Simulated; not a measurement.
# The cluster CrS2− (doublet): a few steps of dynamics

Aim: follow the cluster CrS2− (doublet) for 15 steps with a Langevin thermostat (500 K) and see how far bonds stretch and how energy moves between motion and potential.

Program: an electronic-structure code, Gaussian basis. Level of theory: r2SCAN/6-31G*. These are calculated values, not measurements.

1 further run of the same task is left out (for a known fault of the program). Runs told in other sessions of the task aren't counted.

### 1 The geometry

The geometry comes from an earlier relaxation with PBE0-D4 in a triple-zeta def2 set; it is a stationary point.

3 atoms, charge -1, spin multiplicity 2.

Atoms are counted from 1 here; the program's logs count them from 0.

Bond lengths: Cr1–S2 2.069 Å, Cr1–S3 2.069 Å. Angles: S2–Cr1–S3 147.5°.

### 2 Dynamics

File in.yaml:

```yaml
crystal:
  periodic: [false, false, false]
  atoms:
    - {symbol: Cr, position_ang: [-0.188068, 0.205438, 0.266777]}
    - {symbol: S, position_ang: [1.357953, 1.405377, -0.403706]}
    - {symbol: S, position_ang: [-1.169894, -1.610815, 0.136929]}
basis:
  gaussian: {orbitals: "6-31G*"}
total_charge: -1
magnetization: {spin_polarized: false, initial_magnetization: 1}
hamiltonian: {xc: {name: r2SCAN}}
md: {timestep: 0.5 fs, n_steps: 15, ensemble: nvt_langevin, temperature: 500, initial_velocities: maxwell_boltzmann, friction: 0.01, seed: 587}
scf: {omitted_lower_state_checks: [starts]}
```

Command:

```bash
dft run in.yaml --threads 4 --pin off --events-out ev --progress --plain --max-ram 3916MiB
```

The log of the run:

```text
Functional definition: r2SCAN
  name "r2SCAN"
  cite "Furness, Kaplan, Ning, Perdew & Sun, J. Phys. Chem. Lett. 11, 8208 (2020) doi:10.1021/acs.jpclett.0c02405"
  cite "Furness, Kaplan, Ning, Perdew & Sun, J. Phys. Chem. Lett. 11, 9248 (2020) doi:10.1021/acs.jpclett.0c03077"
  parent r2scan
  parameter k0 = 0.174
  parameter k1 = 0.065
  parameter a1 = 4.9479
  exchange = r2scan_x(k0 = k0, k1 = k1, a1 = a1)
  correlation = r2scan_c
these checks for a lower state are left out or cut short: starts
789 factors; their error is unknown
mean field evaluation 1: about -50073.6651 eV, gradient 7.5e1 eV
mean field evaluation 2: about -49612.4700 eV, gradient 4.4e2 eV
mean field evaluation 4: about -49853.7726 eV, gradient 3.5e2 eV
mean field evaluation 8: about -50087.9257 eV, gradient 1.8e0 eV
mean field evaluation 16: about -50088.0390 eV, gradient 1.0e0 eV
mean field evaluation 32: about -50088.0570 eV, gradient 1.7e-4 eV
mean field -50088.05699120 eV, -1840.7021435222 hartree, gradient 9.2e-7 eV, S^2 0.750000; 0 other end points of the search recorded, 0 dependent functions left out
the calculation of the forces begins
reference -50088.05701251 eV, -1840.7021443052 hartree; 29, 28 occupied and 45, 46 virtual orbitals, 789 factors
md step     0: t =     0.00 fs  T =   333.3 K  F+E_penalty+E_count = -50088.05699120 eV  E_kin = 0.129260 eV  (179 SCF iters)
these checks for a lower state are left out or cut short: starts, cluster_reference, orbital_swaps, neighbouring_geometries, increment
789 factors; their error is unknown
mean field -50088.05430067 eV, -1840.7020446471 hartree, gradient 7.0e-7 eV, S^2 0.750000; 0 other end points of the search recorded, 0 dependent functions left out
the calculation of the forces begins
reference -50088.05432198 eV, -1840.7020454302 hartree; 29, 28 occupied and 45, 46 virtual orbitals, 789 factors
md step     1: t =     0.50 fs  T =   343.6 K  F+E_penalty+E_count = -50088.05430067 eV  E_kin = 0.133232 eV  (64 SCF iters)
these checks for a lower state are left out or cut short: starts, cluster_reference, orbital_swaps, neighbouring_geometries, increment
789 factors; their error is unknown
mean field evaluation 64: about -50088.0512 eV, gradient 1.2e-5 eV
mean field -50088.05116286 eV, -1840.7019293348 hartree, gradient 1.9e-6 eV, S^2 0.750000; 0 other end points of the search recorded, 0 dependent functions left out
the calculation of the forces begins
reference -50088.05118418 eV, -1840.7019301180 hartree; 29, 28 occupied and 45, 46 virtual orbitals, 789 factors
md step     2: t =     1.00 fs  T =   377.5 K  F+E_penalty+E_count = -50088.05116286 eV  E_kin = 0.146391 eV  (62 SCF iters)
these checks for a lower state are left out or cut short: starts, cluster_reference, orbital_swaps, neighbouring_geometries, increment
789 factors; their error is unknown
mean field -50088.04769076 eV, -1840.7018017374 hartree, gradient 1.0e-5 eV, S^2 0.750000; 0 other end points of the search recorded, 0 dependent functions left out
the calculation of the forces begins
reference -50088.04771208 eV, -1840.7018025207 hartree; 29, 28 occupied and 45, 46 virtual orbitals, 789 factors
md step     3: t =     1.50 fs  T =   366.9 K  F+E_penalty+E_count = -50088.04769076 eV  E_kin = 0.142276 eV  (56 SCF iters)
these checks for a lower state are left out or cut short: starts, cluster_reference, orbital_swaps, neighbouring_geometries, increment
789 factors; their error is unknown
mean field evaluation 96: about -50088.0441 eV, gradient 5.9e-5 eV
mean field -50088.04409228 eV, -1840.7016694955 hartree, gradient 2.3e-6 eV, S^2 0.750000; 0 other end points of the search recorded, 0 dependent functions left out
the calculation of the forces begins
reference -50088.04411359 eV, -1840.7016702789 hartree; 29, 28 occupied and 45, 46 virtual orbitals, 789 factors
md step     4: t =     2.00 fs  T =   297.3 K  F+E_penalty+E_count = -50088.04409228 eV  E_kin = 0.115290 eV  (62 SCF iters)
these checks for a lower state are left out or cut short: starts, cluster_reference, orbital_swaps, neighbouring_geometries, increment
789 factors; their error is unknown
mean field -50088.04056133 eV, -1840.7015397357 hartree, gradient 2.3e-6 eV, S^2 0.750000; 0 other end points of the search recorded, 0 dependent functions left out
the calculation of the forces begins
reference -50088.04058265 eV, -1840.7015405191 hartree; 29, 28 occupied and 45, 46 virtual orbitals, 789 factors
md step     5: t =     2.50 fs  T =   305.1 K  F+E_penalty+E_count = -50088.04056133 eV  E_kin = 0.118323 eV  (60 SCF iters)
these checks for a lower state are left out or cut short: starts, cluster_reference, orbital_swaps, neighbouring_geometries, increment
789 factors; their error is unknown
mean field -50088.03699979 eV, -1840.7014088513 hartree, gradient 3.7e-6 eV, S^2 0.750000; 0 other end points of the search recorded, 0 dependent functions left out
the calculation of the forces begins
reference -50088.03702110 eV, -1840.7014096347 hartree; 29, 28 occupied and 45, 46 virtual orbitals, 789 factors
md step     6: t =     3.00 fs  T =   294.9 K  F+E_penalty+E_count = -50088.03699979 eV  E_kin = 0.114352 eV  (62 SCF iters)
these checks for a lower state are left out or cut short: starts, cluster_reference, orbital_swaps, neighbouring_geometries, increment
789 factors; their error is unknown
mean field evaluation 128: about -50088.0617 eV, gradient 1.6e-1 eV
mean field -50088.03326540 eV, -1840.7012716152 hartree, gradient 5.2e-6 eV, S^2 0.750000; 0 other end points of the search recorded, 0 dependent functions left out
the calculation of the forces begins
reference -50088.03328672 eV, -1840.7012723987 hartree; 29, 28 occupied and 45, 46 virtual orbitals, 789 factors
md step     7: t =     3.50 fs  T =   282.0 K  F+E_penalty+E_count = -50088.03326540 eV  E_kin = 0.109347 eV  (63 SCF iters)
these checks for a lower state are left out or cut short: starts, cluster_reference, orbital_swaps, neighbouring_geometries, increment
789 factors; their error is unknown
mean field -50088.02961829 eV, -1840.7011375862 hartree, gradient 6.3e-6 eV, S^2 0.750000; 0 other end points of the search recorded, 0 dependent functions left out
the calculation of the forces begins
reference -50088.02963961 eV, -1840.7011383697 hartree; 29, 28 occupied and 45, 46 virtual orbitals, 789 factors
md step     8: t =     4.00 fs  T =   268.3 K  F+E_penalty+E_count = -50088.02961829 eV  E_kin = 0.104057 eV  (61 SCF iters)
these checks for a lower state are left out or cut short: starts, cluster_reference, orbital_swaps, neighbouring_geometries, increment
789 factors; their error is unknown
mean field evaluation 160: about -50088.0260 eV, gradient 2.6e-4 eV
mean field -50088.02596846 eV, -1840.7010034575 hartree, gradient 7.0e-6 eV, S^2 0.750000; 0 other end points of the search recorded, 0 dependent functions left out
the calculation of the forces begins
reference -50088.02598978 eV, -1840.7010042411 hartree; 29, 28 occupied and 45, 46 virtual orbitals, 789 factors
md step     9: t =     4.50 fs  T =   270.3 K  F+E_penalty+E_count = -50088.02596846 eV  E_kin = 0.104808 eV  (63 SCF iters)
these checks for a lower state are left out or cut short: starts, cluster_reference, orbital_swaps, neighbouring_geometries, increment
789 factors; their error is unknown
mean field -50088.02207452 eV, -1840.7008603578 hartree, gradient 2.8e-6 eV, S^2 0.750000; 0 other end points of the search recorded, 0 dependent functions left out
the calculation of the forces begins
reference -50088.02209584 eV, -1840.7008611414 hartree; 29, 28 occupied and 45, 46 virtual orbitals, 789 factors
md step    10: t =     5.00 fs  T =   241.0 K  F+E_penalty+E_count = -50088.02207452 eV  E_kin = 0.093463 eV  (65 SCF iters)
these checks for a lower state are left out or cut short: starts, cluster_reference, orbital_swaps, neighbouring_geometries, increment
789 factors; their error is unknown
mean field evaluation 192: about -50088.0179 eV, gradient 2.4e-5 eV
mean field -50088.01793821 eV, -1840.7007083512 hartree, gradient 1.7e-6 eV, S^2 0.750000; 0 other end points of the search recorded, 0 dependent functions left out
the calculation of the forces begins
reference -50088.01795953 eV, -1840.7007091348 hartree; 29, 28 occupied and 45, 46 virtual orbitals, 789 factors
md step    11: t =     5.50 fs  T =   258.5 K  F+E_penalty+E_count = -50088.01793821 eV  E_kin = 0.100258 eV  (67 SCF iters)
these checks for a lower state are left out or cut short: starts, cluster_reference, orbital_swaps, neighbouring_geometries, increment
789 factors; their error is unknown
mean field -50088.01357344 eV, -1840.7005479491 hartree, gradient 1.7e-6 eV, S^2 0.750000; 0 other end points of the search recorded, 0 dependent functions left out
the calculation of the forces begins
reference -50088.01359477 eV, -1840.7005487327 hartree; 29, 28 occupied and 45, 46 virtual orbitals, 789 factors
md step    12: t =     6.00 fs  T =   259.2 K  F+E_penalty+E_count = -50088.01357344 eV  E_kin = 0.100526 eV  (70 SCF iters)
these checks for a lower state are left out or cut short: starts, cluster_reference, orbital_swaps, neighbouring_geometries, increment
789 factors; their error is unknown
mean field evaluation 224: about -50088.0093 eV, gradient 8.7e-5 eV
mean field -50088.00934327 eV, -1840.7003924932 hartree, gradient 5.0e-10 eV, S^2 0.750000; 0 other end points of the search recorded, 0 dependent functions left out
the calculation of the forces begins
reference -50088.00936460 eV, -1840.7003932768 hartree; 29, 28 occupied and 45, 46 virtual orbitals, 789 factors
md step    13: t =     6.50 fs  T =   227.9 K  F+E_penalty+E_count = -50088.00934327 eV  E_kin = 0.088384 eV  (204 SCF iters)
these checks for a lower state are left out or cut short: starts, cluster_reference, orbital_swaps, neighbouring_geometries, increment
789 factors; their error is unknown
mean field evaluation 256: about -50088.0055 eV, gradient 1.5e-6 eV
mean field -50088.00553062 eV, -1840.7002523806 hartree, gradient 5.7e-6 eV, S^2 0.750000; 0 other end points of the search recorded, 0 dependent functions left out
the calculation of the forces begins
reference -50088.00555194 eV, -1840.7002531642 hartree; 29, 28 occupied and 45, 46 virtual orbitals, 789 factors
md step    14: t =     7.00 fs  T =   201.9 K  F+E_penalty+E_count = -50088.00553062 eV  E_kin = 0.078290 eV  (190 SCF iters)
these checks for a lower state are left out or cut short: starts, cluster_reference, orbital_swaps, neighbouring_geometries, increment
789 factors; their error is unknown
mean field evaluation 288: about -50088.0017 eV, gradient 5.9e-6 eV
mean field evaluation 320: about -50088.0017 eV, gradient 6.0e-6 eV
mean field -50088.00169759 eV, -1840.7001115196 hartree, gradient 2.4e-11 eV, S^2 0.750000; 1 other end points of the search recorded, 0 dependent functions left out
the calculation of the forces begins
reference -50088.00171892 eV, -1840.7001123032 hartree; 29, 28 occupied and 45, 46 virtual orbitals, 789 factors
these checks for a lower state are left out or cut short: starts
789 factors; their error is unknown
mean field -50088.00169759 eV, -1840.7001115196 hartree, gradient 7.4e-10 eV, S^2 0.750000; 0 other end points of the search recorded, 0 dependent functions left out
the calculation of the forces begins
reference -50088.00171892 eV, -1840.7001123032 hartree; 29, 28 occupied and 45, 46 virtual orbitals, 789 factors
the trajectory goes on in another electronic state from step 15 on, where its energy jumps by +0.000 meV, which the conserved energy leaves out
md step    15: t =     7.50 fs  T =   210.5 K  F+E_penalty+E_count = -50088.00169759 eV  E_kin = 0.081630 eV  (135 SCF iters)
Total energy: -50088.00171892 eV, -1840.7001123032 hartree
Atom 0 at    -0.174852     0.226793     0.279941 Å, force    -0.759741    -0.893237     0.172685 eV/Å
Atom 1 at     1.352317     1.422466    -0.400046 Å, force    -0.202964    -0.456570    -0.074810 eV/Å
Atom 2 at    -1.176167    -1.649342     0.119707 Å, force     0.962705     1.349808    -0.097875 eV/Å
Dipole moment:    -0.073533     0.209567     0.182313 e Å
Checks for a lower state left out: starts
```

Wall time 90 s (4 threads of Intel Xeon 6975P-C, shared host).

### 3 Frames and traces

Step by step, with energies from the first frame:

```tsv
time (fs)	T (K)	potential (meV)	Cr1–S3 (Å)
0.0	333	0.0	2.069
0.5	344	2.7	2.074
1.0	378	5.8	2.079
1.5	367	9.3	2.084
2.0	297	12.9	2.089
2.5	305	16.4	2.093
3.0	295	20.0	2.098
3.5	282	23.7	2.102
4.0	268	27.4	2.107
4.5	270	31.0	2.111
5.0	241	34.9	2.115
5.5	259	39.1	2.119
6.0	259	43.4	2.122
6.5	228	47.6	2.126
7.0	202	51.5	2.129
7.5	211	55.3	2.133
```

Positions (Å) and forces (eV/Å) at 7.5 fs:

```xyz
3

Cr   -0.175    0.227    0.280   -0.760   -0.893    0.173
S     1.352    1.422   -0.400   -0.203   -0.457   -0.075
S    -1.176   -1.649    0.120    0.963    1.350   -0.098
```

### 4 What came out

| quantity | value |
| --- | --- |
| length | 15 steps of 0.5 fs |
| temperature, first and last frame | 333, 211 K |
| temperature, second half | mean 242 K, from 202 to 270 K |
| swing of the potential | 55 meV |
| range of Cr1–S3 | 2.069 to 2.133 Å |

From 333 K at the start the temperature swings between 202 and 378 K: with 3 atoms it has no steady value yet; energy flows between kinetic and potential parts, and any thermostat adds or takes heat. The first value differs from the one set because the log counts other degrees of freedom than the draw of velocities did. Cr1–S3 swings most, by 0.06 Å; no bond breaks. A run of 8 fs gives no averages.
